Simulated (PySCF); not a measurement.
# SiH3OF (SMILES O[SiH2]F): PBE/aug-cc-pVDZ

What is the energy change on altering one bond length of SiH3OF at PBE/aug-cc-pVDZ? Input form: a Python script.

The results are computed with PySCF 2.14.0.

1 further run of the same task is left out (set aside as unsound or not needed).

**1. The structure to begin with**

SiH3OF: 6 atoms, total charge 0, spin state singlet. As SMILES, `O[SiH2]F`. The coordinates come from a PBE0-D4/def2-TZVP relaxation. This is one conformer, not always the lowest.

Bond lengths: O1–Si2 1.630 Å, Si2–F3 1.596 Å, O1–H4 0.958 Å, Si2–H5 1.474 Å, Si2–H6 1.482 Å. Angles: O1–Si2–F3 111.0°, O1–Si2–H5 106.4°, O1–Si2–H6 111.7°, F3–Si2–H5 108.2°, F3–Si2–H6 106.0°, Si2–O1–H4 119.1°, H5–Si2–H6 113.7°.

**2. A single-point energy at PBE/aug-cc-pVDZ**

Contents of start.xyz:

```xyz
6

O     -0.853500    -0.209200    -0.924100
Si     0.378300    -0.009300     0.123900
F      0.180800    -0.922800     1.417800
H     -1.714200     0.150200    -0.705600
H      1.595600    -0.458500    -0.575800
H      0.455100     1.385600     0.617600
```

Contents of run.py:

```python
# O[SiH2]F
from pyscf import gto, dft

system = gto.Mole()
system.atom = 'start.xyz'
system.verbose = 3
system.max_memory = 1860
system.basis = 'aug-cc-pvdz'
system.build()

mf = dft.RKS(system)
mf.xc = 'pbe'
mf.conv_tol = 1e-10
mf.grids.level = 5
mf.kernel()
if not mf.converged:
    mf = mf.newton().run(mf.mo_coeff, mf.mo_occ)

e_final = mf.e_tot
print('Final energy', e_final)
```

The run is started by

```bash
$ OMP_NUM_THREADS=1 python run.py
```

The log of the run:

```text
converged SCF energy = -466.14407712497
Final energy -466.14407712496984
```

Wall time 14 s (1 thread of Arm Neoverse V2, shared host); peak memory 0.5 GiB.

**3. The distorted shape**

Contents of run.py:

```python
from pyscf import gto, dft

system = gto.M(
    atom=[
    ('O', (-1.038240, -0.239180, -1.081274)),
    ('Si', (0.378300, -0.009300, 0.123900)),
    ('F', (0.180800, -0.922800, 1.417800)),
    ('H', (-1.898940, 0.120220, -0.862774)),
    ('H', (1.595600, -0.458500, -0.575800)),
    ('H', (0.455100, 1.385600, 0.617600)),
],
    max_memory=1860,
    verbose=4,
    basis='aug-cc-pvdz',
    charge=0,
)

calc0 = dft.RKS(system)
calc0.xc = 'pbe'
calc0.grids.level = 5
calc0.conv_tol = 1e-10
calc0.kernel()
if not calc0.converged:
    calc0 = calc0.newton().run(calc0.mo_coeff, calc0.mo_occ)

etot = calc0.e_tot
print('E = %.10f Eh' % etot)
```

The run is started by

```bash
$ OMP_NUM_THREADS=1 python run.py
```

The log of the run:

```text
PySCF version 2.14.0

[INPUT] num. atoms = 6
[INPUT] num. electrons = 34
[INPUT] charge = 0
[INPUT] spin (= nelec alpha-beta = 2S) = 0
[INPUT] symmetry False subgroup None
[INPUT] Mole.unit = angstrom
[INPUT] Symbol           X                Y                Z      unit          X                Y                Z       unit  Magmom
[INPUT]  1 O     -1.038240000000  -0.239180000000  -1.081274000000 AA   -1.961989251568  -0.451984694473  -2.043311725613 Bohr   0.0
[INPUT]  2 Si     0.378300000000  -0.009300000000   0.123900000000 AA    0.714883392923  -0.017574452958   0.234137066834 Bohr   0.0
[INPUT]  3 F      0.180800000000  -0.922800000000   1.417800000000 AA    0.341662483321  -1.743839267749   2.679253699408 Bohr   0.0
[INPUT]  4 H     -1.898940000000   0.120220000000  -0.862774000000 AA   -3.588476526982   0.227182874695  -1.630406567395 Bohr   0.0
[INPUT]  5 H      1.595600000000  -0.458500000000  -0.575800000000 AA    3.015247004356  -0.866439428113  -1.088104302525 Bohr   0.0
[INPUT]  6 H      0.455100000000   1.385600000000   0.617600000000 AA    0.860014359290   2.618404518197   1.167094854531 Bohr   0.0

nuclear repulsion = 113.074264986373
number of shells = 39
number of NR pGTOs = 153
number of NR cGTOs = 100
basis = aug-cc-pvdz
ecp = {}

******** <class 'pyscf.dft.rks.RKS'> ********
method = RKS
initial guess = minao
damping factor = 0
level_shift factor = 0
DIIS = <class 'pyscf.scf.diis.CDIIS'>
diis_start_cycle = 1
diis_space = 8
diis_damp = 0
SCF conv_tol = 1e-10
SCF conv_tol_grad = None
SCF max_cycles = 50
direct_scf = True
direct_scf_tol = 1e-13
XC library pyscf.dft.libxc version 7.0.0
    S. Lehtola, C. Steigemann, M. J.T. Oliveira, and M. A.L. Marques.,  SoftwareX 7, 1–5 (2018)
XC functionals = pbe
    J. P. Perdew, K. Burke, and M. Ernzerhof.,  Phys. Rev. Lett. 77, 3865 (1996)
    J. P. Perdew, K. Burke, and M. Ernzerhof.,  Phys. Rev. Lett. 78, 1396 (1997)
    J. P. Perdew, K. Burke, and M. Ernzerhof.,  Phys. Rev. Lett. 77, 3865 (1996)
    J. P. Perdew, K. Burke, and M. Ernzerhof.,  Phys. Rev. Lett. 78, 1396 (1997)
radial grids:
    Treutler-Ahlrichs [JCP 102, 346 (1995); DOI:10.1063/1.469408] (M4) radial grids

becke partition: Becke, JCP 88, 2547 (1988); DOI:10.1063/1.454033
pruning grids: <function nwchem_prune>
grids dens level: 5
symmetrized grids: False
atomic radii adjust function: <function treutler_atomic_radii_adjust>
small_rho_cutoff = 0
Set gradient conv threshold to 1e-05
Initial guess from minao.
tot grids = 201032
init E= -466.141336176322
  HOMO = -0.344103842999965  LUMO = -0.0699754915721362  gap/eV = 7.45941
cycle= 1 E= -465.97282354457  delta_E= 0.169  |g|= 0.914  |ddm|= 2.57
  HOMO = -0.0994497028627253  LUMO = -0.0208423697176494  gap/eV = 2.13901
cycle= 2 E= -464.68155576376  delta_E= 1.29  |g|= 2.53  |ddm|= 2.34
  HOMO = -0.288294422434267  LUMO = -0.0564799662115476  gap/eV = 6.30799
cycle= 3 E= -466.109048997492  delta_E= -1.43  |g|= 0.335  |ddm|= 1.96
  HOMO = -0.26512237246681  LUMO = -0.0469048759830146  gap/eV = 5.93800
cycle= 4 E= -466.125123357668  delta_E= -0.0161  |g|= 0.218  |ddm|= 0.454
  HOMO = -0.266485171691341  LUMO = -0.0463974118987061  gap/eV = 5.98889
cycle= 5 E= -466.132825629937  delta_E= -0.0077  |g|= 0.0291  |ddm|= 0.19
  HOMO = -0.269342134009952  LUMO = -0.0467849212472151  gap/eV = 6.05609
cycle= 6 E= -466.13309745227  delta_E= -0.000272  |g|= 0.00677  |ddm|= 0.0488
  HOMO = -0.270191051983061  LUMO = -0.0469252204898236  gap/eV = 6.07537
cycle= 7 E= -466.133107678842  delta_E= -1.02e-05  |g|= 0.000945  |ddm|= 0.0066
  HOMO = -0.270300308226138  LUMO = -0.0469664905601075  gap/eV = 6.07722
cycle= 8 E= -466.133107859411  delta_E= -1.81e-07  |g|= 0.000196  |ddm|= 0.000993
  HOMO = -0.2703193030584  LUMO = -0.0469725729819706  gap/eV = 6.07757
cycle= 9 E= -466.133107868195  delta_E= -8.78e-09  |g|= 4.42e-05  |ddm|= 0.000274
  HOMO = -0.270321108424047  LUMO = -0.0469709480622846  gap/eV = 6.07767
cycle= 10 E= -466.133107868695  delta_E= -5e-10  |g|= 1.06e-05  |ddm|= 5.69e-05
  HOMO = -0.270321751974078  LUMO = -0.0469715709394292  gap/eV = 6.07767
cycle= 11 E= -466.133107868715  delta_E= -2.02e-11  |g|= 1.68e-06  |ddm|= 1.19e-05
  HOMO = -0.270321569500957  LUMO = -0.0469714471827771  gap/eV = 6.07767
Extra cycle  E= -466.133107868717  delta_E= -1.82e-12  |g|= 3.02e-06  |ddm|= 6.33e-06
converged SCF energy = -466.133107868717
E = -466.1331078687 Eh
```

It took 15 s on 1 thread of Arm Neoverse V2, shared host; peak memory 0.5 GiB.

**4. Outcome**

Level: PBE/aug-cc-pVDZ.

| quantity | value |
| --- | --- |
| first shape: total energy | -466.14408 Eh |
| first shape: dipole moment | 1.53 D |
| first shape: HOMO energy | -7.84 eV |
| first shape: LUMO energy | -1.03 eV |
| first shape: HOMO–LUMO gap | 6.81 eV |
| distorted shape: total energy | -466.13311 Eh |
| distorted shape: dipole moment | 1.41 D |
| distorted shape: HOMO energy | -7.36 eV |
| distorted shape: LUMO energy | -1.28 eV |
| distorted shape: HOMO–LUMO gap | 6.08 eV |
| energy change with the O1–Si2 bond stretched from 1.630 to 1.874 Å | 0.298 eV |

What this shows: With the O1–Si2 bond stretched from 1.630 to 1.874 Å the energy rises by 0.30 eV (28.8 kJ/mol). The first shape isn't relaxed at this level, so the change isn't measured from a minimum. Mulliken charges (distorted shape) run from -0.53 on O1 to +0.37 on Si2; in a basis this large or diffuse they mean little.
